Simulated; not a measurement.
**TaSiAs: computed properties**

Theory: DFT PBEsol, scalar-relativistic, plane waves, PAW.

Settings: cutoff 420 eV, Γ-centred mesh 10×10×6 on the computed 6-atom cell, Gaussian smearing of 0.10 eV; no spin polarisation.

The structure is relaxed at this level of theory with its symmetry kept. Whether it is the stable form of this composition wasn't checked.

```xyz
6
Lattice="3.4778 0.0000 0.0000 0.0000 3.4778 0.0000 0.0000 0.0000 7.8424" Properties=species:S:1:pos:R:3 pbc="T T T"
Ta    1.7389    0.0000    1.9973
Ta    0.0000    1.7389    5.8451
Si    0.0000    0.0000    0.0000
Si    1.7389    1.7389    0.0000
As    1.7389    0.0000    4.7908
As    0.0000    1.7389    3.0516
```

| Quantity | Value |
| --- | --- |
| Space group | P4/nmm (No. 129) |
| Volume per atom | 15.81 Å³ |
| Formation energy from the elements' standard states (uncorrected) | -0.594 eV/atom |
| Kohn–Sham band gap | none (metal) |
| Density of states at the Fermi level | 1.12 states/eV per cell |
| Löwdin character within 0.5 eV of the Fermi level | Ta 5d 55 %, As 4p 22 %, Si 3p 10 %, unprojected 5 % |
| Bulk modulus | 173 GPa |
| Its pressure derivative | 4.5 |
| Bader charges (e) | Ta (2 in the cell) 1.08, Si (2 in the cell) -0.36, As (2 in the cell) -0.72 |

Spin-orbit coupling is left out, which matters for the bands of heavy elements.

Run times: 12 of the runs behind this took 0.85 s to 2.3 min of wall time each (median 77 s), on 1 to 4 threads of Arm Neoverse V1 (where recorded). For example: PBEsol fixed-volume relaxation (7 runs), 64 to 89 s each on one thread; PBEsol cell relaxation, 2.3 min on one thread. This isn't a like-for-like benchmark. Some hosts were shared, so the times are rough. The program was a development build.
